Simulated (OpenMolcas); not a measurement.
# CH4Si (SMILES C[SiH]), step by step, part 3 of 3

OpenMolcas 26.06. The steps go on from the part before.

## 6. An energy scan at MC-PDFT[tPBE](2,2)/ANO-RCC-VDZP (DKH2) (run 5)

The input, step5.inp:

```
* CH4Si MC-PDFT
>>> COPY $CurrDir/step2.RasOrb $Project.RasOrb
>>> ForEach K in (1, 2, 3, 4, 5, 6, 7, 8, 9)

&GATEWAY
  Coord=$CurrDir/point$K.xyz
  Basis=ANO-RCC-VDZP
  Group=NoSym

&SEWARD

&RASSCF
  FileOrb=$Project.RasOrb
  Spin=1
  Nactel=2 0 0
  Inactive=11
  Ras2=2
  OrbListing=Nothing
  OrbAppear=Compact

&MCPDFT
  KSDFT=T:PBE
>>> EndDo
```

The run is started by

```sh
$ export MOLCAS_MEM=1860
$ pymolcas step5.inp > step5.log
```

The log of the run:

```text
--- Start Module: gateway ---

                                              &GATEWAY

                       available to each process: 1.9 GB of memory, 1 thread

++    Symmetry information:
      ---------------------

                    Character Table for C1

                             E
                    a        1  x, y, xy, Rz, z, xz, Ry, yz, Rx, I
--

++    Basis set information:
      ----------------------

      Basis set label: C.ANO-RCC...3S2P1D.

      Electronic valence basis set:
      ------------------
      Associated Effective Charge   6.000000 au
      Associated Actual Charge      6.000000 au
      Nuclear Model: Point charge

      Shell  nPrim  nBasis  Cartesian Spherical Contaminant
         s      14       3        X
         p       9       2        X
         d       4       1                 X

      Basis set label: SI.ANO-RCC...4S3P1D.

      Electronic valence basis set:
      ------------------
      Associated Effective Charge  14.000000 au
      Associated Actual Charge     14.000000 au
      Nuclear Model: Point charge

      Shell  nPrim  nBasis  Cartesian Spherical Contaminant
         s      17       4        X
         p      12       3        X
         d       5       1                 X

      Basis set label: H.ANO-RCC...2S1P.

      Electronic valence basis set:
      ------------------
      Associated Effective Charge   1.000000 au
      Associated Actual Charge      1.000000 au
      Nuclear Model: Point charge

      Shell  nPrim  nBasis  Cartesian Spherical Contaminant
         s       8       2        X
         p       4       1        X
--

++    Molecular structure info:
      -------------------------

                    ************************************************
                    **** Cartesian Coordinates / bohr, angstrom ****
                    ************************************************

     Center  Label                x              y              z                     x              y              z
        1      C1              -0.322950      -0.444405      -0.669252             -0.170898      -0.235169      -0.354153
        2      SI2              1.587185       0.643699       2.151353              0.839902       0.340631       1.138447
        3      H3              -2.332485      -0.527742      -0.162617             -1.234298      -0.279269      -0.086053
        4      H4               0.260030      -2.276683      -1.411348              0.137602      -1.204769      -0.746853
        5      H5              -0.191614       0.969110      -2.181978             -0.101398       0.512831      -1.154653
        6      H6               0.268719       2.872384       2.426408              0.142200       1.520000       1.284000

                    ***************************************
                    *    InterNuclear Distances / bohr    *
                    ***************************************

               1 C1            2 SI2           3 H3            4 H4            5 H5            6 H6
    1 C1       0.000000
    2 SI2      3.576087        0.000000
    3 H3       2.074091        4.700058        0.000000
    4 H4       2.061023        4.794039        3.367382        0.000000
    5 H5       2.074515        4.695506        3.301774        3.366457        0.000000
    6 H6       4.575399        2.604043        5.003016        6.421942        5.007153        0.000000

                    *******************************************
                    *    InterNuclear Distances / angstrom    *
                    *******************************************

               1 C1            2 SI2           3 H3            4 H4            5 H5            6 H6
    1 C1       0.000000
    2 SI2      1.892384        0.000000
    3 H3       1.097562        2.487163        0.000000
    4 H4       1.090646        2.536896        1.781942        0.000000
    5 H5       1.097786        2.484755        1.747224        1.781452        0.000000
    6 H6       2.421197        1.378000        2.647482        3.398345        2.649671        0.000000

                    **************************************
                    *    Valence Bond Angles / degree    *
                    **************************************
                          Atom centers                 Phi
                      3 H3       1 C1       4 H4       109.04
                      3 H3       1 C1       5 H5       105.48
                      4 H4       1 C1       5 H5       108.98
--

            Nuclear Potential Energy             49.20597179 au

--- Stop Module: gateway /rc=_RC_ALL_IS_WELL_ ---

--- Start Module: seward ---

                                              &SEWARD

                       available to each process: 1.9 GB of memory, 1 thread

               SEWARD will generate:
                  Multipole Moment integrals up to order  2
                  Kinetic Energy integrals
                  Nuclear Attraction integrals (point charge)
                  One-Electron Hamiltonian integrals
[... 126 lines left out ...]
      Convergence after 11 iterations
[... 12 lines left out ...]
      conf/sym  11     Coeff  Weight
[... 14 lines left out ...]
      RASSCF energy for state  1                   -329.71166363
[... 42 lines left out ...]
      Dipole Moment (debye):
[... 107 lines left out ...]
      Wave function energy weight                0.00
[... 239 lines left out ...]
      Nuclear repulsion energy =   48.60321199
[... 89 lines left out ...]
      printout of CI-coefficients larger than  0.05 for root  1
[... 9 lines left out ...]
      *                                                    Final results                                                     *
[... 19 lines left out ...]
::    RASSCF root number  1 Total energy:   -329.72136024
[... 82 lines left out ...]
      Spin density orbitals for root   1 are written to the SPDORB.1 file
[... 116 lines left out ...]
      Total MCPDFT energy for state   1                                  -330.35737273
[... 256 lines left out ...]
      Convergence after 11 iterations
[... 12 lines left out ...]
      conf/sym  11     Coeff  Weight
[... 14 lines left out ...]
      RASSCF energy for state  1                   -329.71768014
[... 42 lines left out ...]
      Dipole Moment (debye):
[... 107 lines left out ...]
      Wave function energy weight                0.00
[... 239 lines left out ...]
      Nuclear repulsion energy =   47.47696323
[... 89 lines left out ...]
      printout of CI-coefficients larger than  0.05 for root  1
[... 9 lines left out ...]
      *                                                    Final results                                                     *
[... 19 lines left out ...]
::    RASSCF root number  1 Total energy:   -329.70132638
[... 82 lines left out ...]
      Spin density orbitals for root   1 are written to the SPDORB.1 file
[... 116 lines left out ...]
      Total MCPDFT energy for state   1                                  -330.33728169
[... 256 lines left out ...]
      Convergence after 15 iterations
[... 12 lines left out ...]
      conf/sym  11     Coeff  Weight
[... 14 lines left out ...]
      RASSCF energy for state  1                   -329.67508000
[... 42 lines left out ...]
      Dipole Moment (debye):
[... 107 lines left out ...]
      Wave function energy weight                0.00
[... 239 lines left out ...]
      Nuclear repulsion energy =   46.20491041
[... 89 lines left out ...]
      printout of CI-coefficients larger than  0.05 for root  1
[... 9 lines left out ...]
      *                                                    Final results                                                     *
[... 19 lines left out ...]
::    RASSCF root number  1 Total energy:   -329.64709365
[... 82 lines left out ...]
      Spin density orbitals for root   1 are written to the SPDORB.1 file
[... 116 lines left out ...]
      Total MCPDFT energy for state   1                                  -330.28061250
[... 256 lines left out ...]
      Convergence after 14 iterations
[... 12 lines left out ...]
      conf/sym  11     Coeff  Weight
[... 14 lines left out ...]
      RASSCF energy for state  1                   -329.62526964
[... 42 lines left out ...]
      Dipole Moment (debye):
[... 107 lines left out ...]
      Wave function energy weight                0.00
[... 239 lines left out ...]
      Nuclear repulsion energy =   45.08285129
[... 89 lines left out ...]
      printout of CI-coefficients larger than  0.05 for root  1
[... 9 lines left out ...]
      *                                                    Final results                                                     *
[... 19 lines left out ...]
::    RASSCF root number  1 Total energy:   -329.61299684
[... 82 lines left out ...]
      Spin density orbitals for root   1 are written to the SPDORB.1 file
[... 116 lines left out ...]
      Total MCPDFT energy for state   1                                  -330.23955231
[... 256 lines left out ...]
      Convergence after 13 iterations
[... 12 lines left out ...]
      conf/sym  11     Coeff  Weight
[... 14 lines left out ...]
      RASSCF energy for state  1                   -329.60912933
[... 42 lines left out ...]
      Dipole Moment (debye):
[... 11 lines left out ...]
      LoProp population analysis for root number:  1
      -----------------------------------------------

++    LoProp analysis:
      ----------------

++    Static properties:
      ------------------

      LoProp Charges per center

                   C1       SI2      H3       H4       H5       H6
      Nuclear      6.0000  14.0000   1.0000   1.0000   1.0000   1.0000
      Electronic  -6.5437 -13.7775  -0.8892  -0.8969  -0.8891  -1.0036

      Total       -0.5437   0.2225   0.1108   0.1031   0.1109  -0.0036
--

      Natural Bond Order analysis for root number:  1

++    Natural Bond Order analysis
      ---------------------------
      Based on LoProp computed density
      -------------------------------------------------------------------------------------
      Atom A       Atom B       Bond Order
        C1           SI2            0.814
      -------------------------------------------------------------------------------------
      NBO located      1.628 electrons involved in    1 bonds.
      NBO located      0.989 non-bonded electrons on atom C1
      NBO located      1.002 non-bonded electrons on atom SI2
      NBO located      0.999 non-bonded electrons on atom SI2
      NBO located      1.000 non-bonded electrons on atom SI2
      NBO located      1.000 non-bonded electrons on atom SI2
      NBO located      1.000 non-bonded electrons on atom SI2
      The remaining    5.829 electrons are to be considered as diffuse
--

--

      Average orbitals are written to the RASORB file
      Natural orbitals for root   1 are written to the RASORB.1 file
      Spin density orbitals for root   1 are written to the SPDORB.1 file

--- Stop Module: rasscf /rc=_RC_ALL_IS_WELL_ ---

--- Start Module: mcpdft ---

                                              &MCPDFT

                       available to each process: 1.9 GB of memory, 1 thread

 ###############################################################################
 ###    WARNING: Deprecation warning: KSDF should be replaced                ###
 ###    with FUNC keyword                                                    ###
 ###############################################################################

++    Wave function specifications:
      -----------------------------

      Number of closed shell electrons          22
      Number of electrons in active shells       2
      Max number of holes in RAS1 space          0
      Max nr of electrons in RAS3 space          0
      Number of inactive orbitals               11
      Number of active orbitals                  2
      Number of secondary orbitals              39
      Spin quantum number                      0.0
      State symmetry                             1
      Number of CSFs                             3
      Number of RASSCF root(s) available         1
--

++    Orbital specifications:
      -----------------------

      Symmetry species                           1
                                                 a
      Frozen orbitals                            0
      Inactive orbitals                         11
      Active orbitals                            2
      RAS1 orbitals                              0
      RAS2 orbitals                              2
      RAS3 orbitals                              0
      Secondary orbitals                        39
      Deleted orbitals                           0
      Number of basis functions                 52
--

++    MCPDFT specifications:
      ----------------------

      Cholesky decomposition                     Off
      Type of calculation                        MC-PDFT
      On-Top Functional                          T:PBE
      Exchange scaling factor                    1.00
      Correlation scaling factor                 1.00
      Wave function energy weight                0.00
--

      Numerical integration parameters
      --------------------------------
      Radial quadrature type:                         MHL
      Size of radial grid:                            75
      Lebedev angular grid:                           29
      Angular grid pruned with the crowding factor:  3.00E+00
                                 and fading factor:  6.00E+00
      Screening threshold for integral computation:   1.00E-11
      Radial quadrature accuracy:                     1.00E-25
      Maximum batch size:                             128
      AO values are stored on disk

++    DFT functional specifications:
      ------------------------------
      Using Libxc version: 6.2.2
      Please cite the following reference:
      S. Lehtola, C. Steigemann, M. J.T. Oliveira, and M. A.L. Marques.,  SoftwareX 7, 1–5 (2018) doi:10.1016/j.softx.2017.11.002

      * Perdew, Burke & Ernzerhof
        - J. P. Perdew, K. Burke, and M. Ernzerhof.,  Phys. Rev. Lett. 77, 3865 (1996) doi:10.1103/PhysRevLett.77.3865
        - J. P. Perdew, K. Burke, and M. Ernzerhof.,  Phys. Rev. Lett. 78, 1396 (1997) doi:10.1103/PhysRevLett.78.1396
      * Perdew, Burke & Ernzerhof
        - J. P. Perdew, K. Burke, and M. Ernzerhof.,  Phys. Rev. Lett. 77, 3865 (1996) doi:10.1103/PhysRevLett.77.3865
        - J. P. Perdew, K. Burke, and M. Ernzerhof.,  Phys. Rev. Lett. 78, 1396 (1997) doi:10.1103/PhysRevLett.78.1396
--
   File JOBOLD not found -- use JOBIPH.
      The MO-coefficients are taken from the file:
      JOBIPH
 Reference MC-SCF energies taken from JOBIPH

++    MC-PDFT RESULTS, STATE 0001
      ---------------------------

      MCSCF reference energy                                             -329.60912933

      Integrated total density:                                                 24.000
      Integrated alpha density before functional transformation:                12.000
      Integrated  beta density before functional transformation:                12.000
      Integrated alpha density  after functional transformation:                12.979
      Integrated  beta density  after functional transformation:                11.020
      Integrated alpha tau     before functional transformation:                 0.000
      Integrated  beta tau     before functional transformation:                 0.000
      Integrated alpha tau      after functional transformation:                 0.000
      Integrated  beta tau      after functional transformation:                 0.000
      NOTE:
      Densities after transformation are intermediate quantities
      and should not be interpreted as real spin densities

      Exchange energy scaling factor                                          1.000000
      Correlation energy scaling factor                                       1.000000

      Integrated alpha exchange energy                                      -13.708445
      Integrated beta  exchange energy                                      -13.079476
      Integrated  correlation   energy                                       -0.789777

      Nuclear Repulsion energy                                             44.50214610
      CASSCF contribution energy                                         -302.65718611
      On-top energy                                                       -27.57769858

      Total MCPDFT energy for state   1                                  -330.23488469
--

::    MCPDFT root number  1 Total energy:   -330.23488469

--- Stop Module: mcpdft /rc=_RC_ALL_IS_WELL_ ---

>>> END FOREACH

.##################.
.# Happy landing! #.
.##################.

    Timing: Wall=29.15 User=24.53 System=4.54
```

Wall time 29 s (1 thread of Intel Xeon 6975P-C (Granite Rapids), shared host); peak memory 0.39 GiB.

The scan, from its lowest point:

| H6–Si2 (Å) | energy (kJ/mol) |
| --- | --- |
| 1.378 | 25.2 |
| 1.531 | 0.0 |
| 1.684 | 9.6 |
| 1.914 | 52.7 |
| 2.220 | 123.5 |
| 2.602 | 201.5 |
| 3.062 | 267.3 |
| 3.674 | 309.3 |
| 4.593 | 321.6 |

## 7. Summary of results

This closing draws on all 3 parts.

```
                                                         quantity          value
                               run 1, HF/ANO-RCC-MB: total energy  -329.59903 Eh
                              run 1, HF/ANO-RCC-MB: dipole moment         0.90 D
                                run 1, HF/ANO-RCC-MB: HOMO energy       -8.96 eV
                                run 1, HF/ANO-RCC-MB: LUMO energy        0.76 eV
                              run 1, HF/ANO-RCC-MB: HOMO–LUMO gap        9.72 eV
                    run 2, CASSCF(2,2)/ANO-RCC-VDZP: total energy  -329.72136 Eh
  run 2, CASSCF(2,2)/ANO-RCC-VDZP: dipole moment (CASSCF density)         1.14 D
       run 3, CASPT2(2,2)/ANO-RCC-VDZP: lowest energy of the scan  -329.94780 Eh
    run 4, SC-NEVPT2(2,2)/ANO-RCC-VDZP: lowest energy of the scan  -329.94384 Eh
run 5, MC-PDFT[tPBE](2,2)/ANO-RCC-VDZP: lowest energy of the scan  -330.35737 Eh
```

What this shows: Mulliken charges (run 1, HF/ANO-RCC-MB) run from -0.74 on C1 to +0.43 on Si2.
